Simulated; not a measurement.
# CF (quartet): correlated methods under varied settings at distance C1–F2 = 1.181 Å

Aim: run CF (quartet) at one geometry under a spread of methods and options, and see what each costs and gives.

Computed with an electronic-structure code, Gaussian basis. Level: the settings change from run to run.

18 further runs of the same task are left out: 14 that didn't finish, 4 set aside as unsound or not needed.

**1. The geometry**

The geometry derives from a PBE0/def2-TZVP stationary point (not a proven minimum). One bond is set to the value named and the two fragments are kept rigid.

2 atoms, charge 0, spin multiplicity 4.

Atoms are counted from 1 here; the program's logs count them from 0.

Bond lengths: C1–F2 1.181 Å.

**2. CCSD/6-31G**

File in.yaml:

```yaml
crystal:
  periodic: [false, false, false]
  atoms:
    - {symbol: C, position_ang: [0.000000, 0.000000, 0.000000]}
    - {symbol: F, position_ang: [0.000000, 0.000000, 1.181000]}
basis:
  gaussian: {orbitals: 6-31G}
magnetization: {spin_polarized: false, initial_magnetization: 3}
hamiltonian: {xc: {name: PBE0}}
correlation: {method: ccsd, electrons: outside_noble_gas}
```

The run is started by

```
$ dft run in.yaml --threads 1 --pin off --events-out ev --progress --plain --max-ram 2393MiB
```

What it wrote:

```text
Functional definition: PBE0
  name "PBE0"
  cite "Adamo & Barone, J. Chem. Phys. 110, 6158 (1999) doi:10.1063/1.478522"
  cite "Perdew, Burke & Ernzerhof, Phys. Rev. Lett. 77, 3865 (1996) doi:10.1103/PhysRevLett.77.3865"
  parent pbe
  parameter a = 0.25
  parameter kappa = 0.804
  parameter beta = 0.06672455060314922
  exchange = (1 - a)*pbe_x(kappa = kappa, mu = beta*pi^2/3) + a*exact_x
  correlation = pbe_c(beta = beta)
202 factors; integrals over basis functions are off by at most 1.8e-4 eV
mean field evaluation 1: about -3739.6581 eV, gradient 7.9e0 eV
mean field evaluation 2: about -3739.6588 eV, gradient 7.9e0 eV
mean field evaluation 4: about -3739.9991 eV, gradient 4.8e-1 eV
mean field evaluation 8: about -3739.9991 eV, gradient 2.9e-2 eV
mean field evaluation 16: about -3739.9991 eV, gradient 1.8e-6 eV
mean field -3739.99906482 eV, -137.4424305698 hartree, gradient 1.8e-6 eV, S^2 3.750000; 0 other end points of the search recorded, 0 dependent functions left out
2 core orbitals not correlated: weight in the atoms' cores, before any rotation towards them, 1.000 or more for the frozen orbitals, at most 0.000 for the correlated occupied ones
reference -3728.10441436 eV, -137.0053102278 hartree; 7, 4 occupied and 9, 12 virtual orbitals, 202 factors
second order -4.13420249 eV of doubles, -0.23213768 eV of singles
cycle   1  -4.18313051 eV  change    1.8e-1 eV  update   5.0e-2
cycle   2  -4.29516949 eV  change   -1.1e-1 eV  update   1.4e-2
cycle   3  -4.32446551 eV  change   -2.9e-2 eV  update   4.7e-3
cycle   4  -4.32484910 eV  change   -3.8e-4 eV  update   1.1e-3
cycle   5  -4.32461380 eV  change    2.4e-4 eV  update   3.7e-4
cycle   6  -4.32460538 eV  change    8.4e-6 eV  update   1.5e-4
cycle   7  -4.32459119 eV  change    1.4e-5 eV  update   3.4e-5
cycle   8  -4.32460596 eV  change   -1.5e-5 eV  update   1.2e-5
cycle   9  -4.32460651 eV  change   -5.5e-7 eV  update   3.4e-6
Total energy: -3732.42902087 eV, -137.1642365856 hartree
```

Wall time 0.42 s (1 thread of Arm Neoverse V2, shared host).

From the report: correlation -4.3246 eV; T1 0.014; largest double amplitude 0.04. The orbitals are Kohn-Sham ones, so correlation energy and T1 don't compare with those on Hartree-Fock orbitals.

**3. CCSDT/6-31G***

File in.yaml:

```yaml
crystal:
  periodic: [false, false, false]
  atoms:
    - {symbol: C, position_ang: [0.000000, 0.000000, 0.000000]}
    - {symbol: F, position_ang: [0.000000, 0.000000, 1.181000]}
basis:
  gaussian: {orbitals: "6-31G*"}
magnetization: {spin_polarized: false, initial_magnetization: 3}
hamiltonian: {xc: {name: PBE}}
correlation: {method: ccsdt, electrons: outside_noble_gas}
accuracy: high
```

Same command.

What it wrote:

```text
Functional definition: PBE
  name "PBE"
  cite "Perdew, Burke & Ernzerhof, Phys. Rev. Lett. 77, 3865 (1996) doi:10.1103/PhysRevLett.77.3865"
  parent pbe
  parameter kappa = 0.804
  parameter beta = 0.06672455060314922
  exchange = pbe_x(kappa = kappa, mu = beta*pi^2/3)
  correlation = pbe_c(beta = beta)
526 factors; integrals over basis functions are off by at most 3.1e-9 eV
mean field evaluation 1: about -3740.4028 eV, gradient 1.1e1 eV
mean field evaluation 2: about -3740.4012 eV, gradient 1.1e1 eV
mean field evaluation 4: about -3740.7982 eV, gradient 5.1e0 eV
mean field evaluation 8: about -3740.8474 eV, gradient 7.4e-2 eV
mean field evaluation 16: about -3740.8474 eV, gradient 5.4e-8 eV
mean field -3740.84740549 eV, -137.4736065144 hartree, gradient 5.1e-8 eV, S^2 3.750000; 0 other end points of the search recorded, 0 dependent functions left out
2 core orbitals not correlated: weight in the atoms' cores, before any rotation towards them, 1.000 or more for the frozen orbitals, at most 0.000 for the correlated occupied ones
reference -3729.17077694 eV, -137.0444983300 hartree; 7, 4 occupied and 21, 24 virtual orbitals, 526 factors
second order -6.23800799 eV of doubles, -0.38991280 eV of singles
cycle   1  -6.38580099 eV  change    2.3e-1 eV  update   6.8e-2
cycle   2  -6.63168495 eV  change   -2.5e-1 eV  update   3.7e-2
cycle   3  -6.72580216 eV  change   -9.4e-2 eV  update   6.3e-3
cycle   4  -6.72779149 eV  change   -2.0e-3 eV  update   2.1e-3
cycle   5  -6.72464672 eV  change    3.1e-3 eV  update   1.1e-3
cycle   6  -6.72489010 eV  change   -2.4e-4 eV  update   3.6e-4
cycle   7  -6.72537327 eV  change   -4.8e-4 eV  update   1.5e-4
cycle   8  -6.72531615 eV  change    5.7e-5 eV  update   5.4e-5
cycle   9  -6.72528293 eV  change    3.3e-5 eV  update   1.8e-5
cycle  10  -6.72529388 eV  change   -1.1e-5 eV  update   6.7e-6
cycle  11  -6.72529002 eV  change    3.9e-6 eV  update   2.7e-6
cycle  12  -6.72529306 eV  change   -3.0e-6 eV  update   1.2e-6
cycle  13  -6.72529300 eV  change    5.7e-8 eV  update   4.1e-7
cycle  14  -6.72529284 eV  change    1.6e-7 eV  update   1.4e-7
cycle  15  -6.72529296 eV  change   -1.2e-7 eV  update   5.4e-8
cycle  16  -6.72529300 eV  change   -4.2e-8 eV  update   2.2e-8
cycle  17  -6.72529298 eV  change    2.2e-8 eV  update   1.3e-8
cycle  18  -6.72529299 eV  change   -7.8e-9 eV  update   6.0e-9
cycle  19  -6.72529299 eV  change  -3.7e-10 eV  update   3.6e-9
cycle  20  -6.72529299 eV  change   -1.1e-9 eV  update  9.2e-10
Total energy: -3735.89606994 eV, -137.2916482888 hartree
```

It took 4.2 s on 1 thread of Arm Neoverse V2, shared host.

From the report: correlation -6.7253 eV; T1 0.018; largest double amplitude 0.04. The orbitals are Kohn-Sham ones, so correlation energy and T1 don't compare with those on Hartree-Fock orbitals.

**4. NEVPT2(9,6)/6-31G***

in.yaml: that of step 3 with these lines changed.

```diff
@@ -8,4 +8,3 @@
 magnetization: {spin_polarized: false, initial_magnetization: 3}
-hamiltonian: {xc: {name: PBE}}
-correlation: {method: ccsdt, electrons: outside_noble_gas}
+correlation: {method: sc_nevpt2, electrons: all, active_space: {window: {electrons: 9, orbitals: 6}}}
 accuracy: high
```

Same command.

What it wrote:

```text
Functional definition: HF
  name "HF"
  cite "Fock, Z. Phys. 61, 126 (1930) doi:10.1007/BF01340294"
  parent pbe
  exchange = exact_x
  correlation = 0
526 factors; integrals over basis functions are off by at most 3.1e-9 eV
mean field evaluation 1: about -3727.9899 eV, gradient 1.5e1 eV
mean field evaluation 2: about -3727.9936 eV, gradient 1.5e1 eV
mean field evaluation 4: about -3729.6378 eV, gradient 1.3e0 eV
mean field evaluation 8: about -3729.6531 eV, gradient 1.7e-4 eV
mean field -3729.65305428 eV, -137.0622216951 hartree, gradient 4.6e-8 eV, S^2 3.750000; 0 other end points of the search recorded, 0 dependent functions left out
reference -3729.65305428 eV, -137.0622216951 hartree; 9, 6 occupied and 21, 24 virtual orbitals, 526 factors
state -3729.70304127 eV, -137.0640586831 hartree
state -3729.70304127 eV, -137.0640586831 hartree; corrected -3735.24593914 eV, -137.2677564226 hartree
Total energy: -3735.24593914 eV, -137.2677564226 hartree
```

Wall time 0.36 s (1 thread of Arm Neoverse V2, shared host).

From the report: 8 determinants; active occupations 2.00, 2.00, 2.00, 1.00, 1.00, 1.00.

**5. The runs in one table**

Where basis and cores are those of an earlier FCI/6-31G run (-3732.5324 eV), and the state is the same kind, the miss against it is given.

| level | correlated | functions | energy (eV) | from FCI (meV) | time |
| --- | --- | --- | --- | --- | --- |
| CCSD/6-31G (on PBE0 orbitals) | outside noble gas | 18 | -3732.4290 | 103.4 | 0.42 s |
| CCSDT/6-31G* (on PBE orbitals) | outside noble gas | 30 | -3735.8961 |  | 4.2 s |
| NEVPT2(9,6)/6-31G* | all | 30 | -3735.2459 |  | 0.36 s |

**6. What came out**

| quantity | value |
| --- | --- |
| runs | 3 |
| quickest | NEVPT2(9,6)/6-31G*, 0.36 s |
| slowest | CCSDT/6-31G* (on PBE orbitals), 4.2 s |

In words: Total energies in different bases, with other cores or another treatment of relativity can't be set against each other. CCSDT/6-31G* (on PBE orbitals) took 12 times as long as NEVPT2(9,6)/6-31G*; the jobs differ in more than the method. Cores frozen from Kohn-Sham orbitals shift the total energy.
